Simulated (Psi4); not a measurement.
**C3H2N2 (malononitrile): PBE0/cc-pVDZ**

What is the energy change on altering one bond length of C3H2N2 (malononitrile) at PBE0/cc-pVDZ? Input form: a Python script.

The results are computed with Psi4 1.11.

**Experimental background.**

NIST CCCBDB quotes, for the gas: dipole moment 3.73 D.

The results are compared with them further down.

## Step 1: Starting point

C3H2N2 has 7 atoms, charge 0, and is taken as a singlet. SMILES: `N#CCC#N`. The coordinates come from a PBE0-D4/def2-TZVP relaxation.

Bond lengths: N1–C2 1.147 Å, C2–C3 1.458 Å, C3–C4 1.458 Å, C4–N5 1.147 Å, C3–H6 1.094 Å, C3–H7 1.094 Å. Angles: N1–C2–C3 178.6°, C2–C3–C4 112.8°, C3–C4–N5 178.6°, C2–C3–H6 109.1°, C2–C3–H7 109.1°, C4–C3–H6 109.1°, C4–C3–H7 109.1°, H6–C3–H7 107.4°.

## Step 2: Energy and gradient at PBE0/cc-pVDZ

Contents of c3h2n2.py:

```python
import psi4

psi4.set_memory('2200 MB')
psi4.set_num_threads(1)
psi4.set_output_file('output.dat', False)

geom = psi4.geometry("""
0 1
N     -0.585650    -2.221530     0.657900
C     -0.391150    -1.105540     0.475580
C     -0.162590     0.319800     0.272420
C      0.648110     0.600020    -0.906290
N      1.284310     0.847250    -1.828590
H      0.334090     0.732850     1.155760
H     -1.127130     0.827150     0.173200
symmetry c1
no_reorient
no_com
""")

psi4.set_options({
    'basis': 'cc-pVDZ',
    'reference': 'rks',
    'puream': True,
    'e_convergence': 1e-09,
    'd_convergence': 1e-08,
    'scf_type': 'pk',
    'dft_radial_points': 99,
    'dft_spherical_points': 590,
})

e_tot, wfn = psi4.gradient("PBE0", molecule=geom, return_wfn=True)
psi4.oeprop(wfn, "DIPOLE", "MAYER_INDICES", "QUADRUPOLE", title="PBE0")
print('gradient / Eh bohr^-1')
print(e_tot.np.round(6))
print(f'energy = {wfn.energy():.10f} Eh')
```

Started as:

```
python c3h2n2.py
```

output.dat:

```text
[...]
  Running in c1 symmetry.
[...]
  Nuclear repulsion =  125.494772489757111
[...]
  Multiplicity = 1
[...]
  Nalpha       = 17
  Nbeta        = 17
[...]
    Number of basis functions: 80
[...]
   @RKS iter   1:  -224.51888764076469   -6.02150e-01   8.07302e-03 ADIIS/DIIS
[...]
   @RKS iter  12:  -224.72649196955814   -7.10543e-13   1.00509e-09 DIIS
[...]
    Orbital Energies [Eh]
    ---------------------
    Doubly Occupied:
       1A    -14.422727     2A    -14.422722     3A    -10.351008
       4A    -10.305071     5A    -10.305047     6A     -0.974176
       7A     -0.961263     8A     -0.865950     9A     -0.616712
      10A     -0.565628    11A     -0.538249    12A     -0.407924
      13A     -0.402846    14A     -0.386418    15A     -0.381373
      16A     -0.372434    17A     -0.363623
[...]
  @RKS Final Energy:  -224.72649196955814
   => Energetics <=
    Nuclear Repulsion Energy =            125.4947724897571106
    One-Electron Energy =                -550.6302274275465152
    Two-Electron Energy =                 223.5230485748843421
    DFT Exchange-Correlation Energy =     -23.1140856066530667
    Empirical Dispersion Energy =           0.0000000000000000
    VV10 Nonlocal Energy =                  0.0000000000000000
    Total Energy =                       -224.7264919695581398
[...]
  -Total Gradient:
     Atom            X                  Y                   Z
    ------   -----------------  -----------------  -----------------
       1        0.004660071086     0.027053429554    -0.004333731708
       2       -0.003942069096    -0.023847199705     0.003572013574
       3       -0.001197899429     0.002350572258     0.002006616816
       4        0.013570287269     0.004900125554    -0.019711239283
       5       -0.015412311763    -0.005893258336     0.022354849964
       6       -0.002226900788    -0.002061642089    -0.004220156058
       7        0.004546864230    -0.002498175451     0.000334920116
[...]
 Multipole Moments:
 ------------------------------------------------------------------------------------
     Multipole            Electronic (a.u.)      Nuclear  (a.u.)        Total (a.u.)
 ------------------------------------------------------------------------------------
 L = 1.  Multiply by 2.5417464519 to convert [e a0] to [Debye]
 Dipole X            :         -9.3328891            8.8133047           -0.5195844
 Dipole Y            :         18.3589067          -17.3368766            1.0220301
 Dipole Z            :         15.6399867          -14.7693624            0.8706243
 Magnitude           :                                                    1.4396181
 L = 2.  Multiply by 1.3450342976 to convert [e a0^2] to [Debye ang]
 Quadrupole XX       :        -89.4480860           67.5859275          -21.8621584
 Quadrupole XY       :        -76.5055676           73.7518272           -2.7537404
[...]
```

On the terminal:

```text
gradient / Eh bohr^-1
[[ 0.00466   0.027053 -0.004334]
 [-0.003942 -0.023847  0.003572]
 [-0.001198  0.002351  0.002007]
 [ 0.01357   0.0049   -0.019711]
 [-0.015412 -0.005893  0.022355]
 [-0.002227 -0.002062 -0.00422 ]
 [ 0.004547 -0.002498  0.000335]]
energy = -224.7264919696 Eh
```

It took 30 s on 1 thread of AMD EPYC 7R43 (Zen 3), shared host; peak memory 1.1 GiB.

## Step 3: The distorted shape

Contents of job.py:

```python
import psi4

psi4.set_memory(2200000000)
psi4.set_num_threads(1)
psi4.core.set_output_file('psi4.out', False)

mol = psi4.geometry("""
N     -1.87275449    -4.46286603     2.35702138
C     -1.50520276    -2.35395058     2.01248651
C     -1.07328696     0.33955166     1.62856975
C      1.22475040     1.13387347    -1.71263989
N      2.42699416     1.60107046    -3.45553429
H     -0.13469779     1.12010304     3.29784043
H     -2.89600340     1.29830421     1.44107113
units au
symmetry c1
""")

options = {'basis': 'cc-pVDZ', 'puream': True, 'e_convergence': 1e-09, 'd_convergence': 1e-08, 'scf_type': 'pk', 'dft_radial_points': 99, 'dft_spherical_points': 590}
psi4.set_options(options)

result, w = psi4.gradient("PBE0", molecule=mol, return_wfn=True)
psi4.oeprop(w, "WIBERG_LOWDIN_INDICES", "LOWDIN_CHARGES", "DIPOLE")
print('gradient / Eh bohr^-1')
print(result.np.round(6))
print(f'energy = {w.energy():.10f} Eh')
```

Started as:

```
python job.py
```

psi4.out:

```text
[...]
  Running in c1 symmetry.
[...]
  Nuclear repulsion =  113.799789491373829
[...]
  Multiplicity = 1
[...]
  Nalpha       = 17
  Nbeta        = 17
[...]
    Number of basis functions: 80
[...]
   @RKS iter   1:  -224.38697832390596   -9.45199e-01   8.59701e-03 ADIIS/DIIS
[...]
   @RKS iter  13:  -224.61624411241806   -2.30216e-12   2.63447e-09 DIIS
[...]
    Orbital Energies [Eh]
    ---------------------
    Doubly Occupied:
       1A    -14.441456     2A    -14.411869     3A    -10.396490
       4A    -10.320142     5A    -10.309106     6A     -0.982770
       7A     -0.947333     8A     -0.836312     9A     -0.575293
      10A     -0.528074    11A     -0.490536    12A     -0.418409
      13A     -0.410536    14A     -0.386896    15A     -0.369246
      16A     -0.368278    17A     -0.365030
[...]
  @RKS Final Energy:  -224.61624411241806
   => Energetics <=
    Nuclear Repulsion Energy =            113.7997894913738293
    One-Electron Energy =                -527.2875414623492816
    Two-Electron Energy =                 211.8418754712430996
    DFT Exchange-Correlation Energy =     -22.9703676126856884
    Empirical Dispersion Energy =           0.0000000000000000
    VV10 Nonlocal Energy =                  0.0000000000000000
    Total Energy =                       -224.6162441124180589
[...]
  -Total Gradient:
     Atom            X                  Y                   Z
    ------   -----------------  -----------------  -----------------
       1        0.006891588737     0.034653847061    -0.006924092997
       2       -0.017375584459    -0.049097396907     0.021128097815
       3       -0.019829951388     0.008896264257     0.030340369180
       4        0.071820988463     0.025388727563    -0.104367708955
       5       -0.023853272062    -0.008954561211     0.034611518957
       6       -0.015381207272    -0.005023023564     0.008194605217
       7       -0.002269054746    -0.005868665457     0.017011548511
[...]
 Multipole Moments:
 ------------------------------------------------------------------------------------
     Multipole            Electronic (a.u.)      Nuclear  (a.u.)        Total (a.u.)
 ------------------------------------------------------------------------------------
 L = 1.  Multiply by 2.5417464519 to convert [e a0] to [Debye]
 Dipole X            :          0.5523645           -1.3314856           -0.7791211
 Dipole Y            :         -1.1608021            1.9262887            0.7654866
 Dipole Z            :         -0.9328382            2.1648194            1.2319812
 Magnitude           :                                                    1.6464438
[...]
```

On the terminal:

```text
gradient / Eh bohr^-1
[[ 0.006892  0.034654 -0.006924]
 [-0.017376 -0.049097  0.021128]
 [-0.01983   0.008896  0.03034 ]
 [ 0.071821  0.025389 -0.104368]
 [-0.023853 -0.008955  0.034612]
 [-0.015381 -0.005023  0.008195]
 [-0.002269 -0.005869  0.017012]]
energy = -224.6162441124 Eh
```

Run time: 29 s. Hardware: 1 thread of AMD EPYC 7R43 (Zen 3), shared host; peak memory 1.1 GiB.

## Step 4: Summary of results

Level: PBE0/cc-pVDZ.

| quantity | value |
| --- | --- |
| first shape: total energy | -224.72649 Eh |
| first shape: dipole moment | 3.66 D |
| first shape: HOMO energy | -9.89 eV |
| first shape: LUMO energy | -0.17 eV |
| first shape: HOMO–LUMO gap | 9.73 eV |
| first shape: largest force on an atom | 1.429 eV/Å |
| distorted shape: total energy | -224.61624 Eh |
| distorted shape: dipole moment | 4.18 D |
| distorted shape: HOMO energy | -9.93 eV |
| distorted shape: LUMO energy | -3.96 eV |
| distorted shape: HOMO–LUMO gap | 5.97 eV |
| distorted shape: largest force on an atom | 6.644 eV/Å |
| energy change with the C3–C4 bond stretched from 1.458 to 2.187 Å | 3.000 eV |

**Reading.** With the C3–C4 bond stretched from 1.458 to 2.187 Å the energy rises by 3.00 eV (69 kcal/mol). The first shape isn't relaxed at this level, so the change isn't measured from a minimum. The largest force (first shape) is 1.43 eV/Å: the shape isn't a stationary point for this species at this level. The measured dipole moment is 3.73 D (NIST CCCBDB); the computed value is 0.07 D (1.9 %) too low.
